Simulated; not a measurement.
### Question
KF (rock salt, Fm-3m) is relaxed with the unnamed program at the PBEsol level (PAW). What lattice parameters of the conventional cell result?

### Answer
a = 5.307 Å.

### Question
Is it a metal or does it have a gap at this level?

### Answer
A gap of 6.15 eV, direct.

Measured, for comparison: gap (eV) 10.90 [temperature not stated; as given in David Koller, Peter Blaha, Fabien Tran, Journal of Physics Condensed Matter (2013), arXiv:1304.4470] against 6.15; a (Å) 5.311 [0 K or low temperature; as given in Klaus Doll, Hermann Stoll, Physical review. B, Condensed matter (1997), arXiv:cond-mat/9707218] against 5.307. The calculation is for a static lattice.

Symmetry was held in the PBEsol relaxation.

Potentials: the later of the program's two PAW sets.
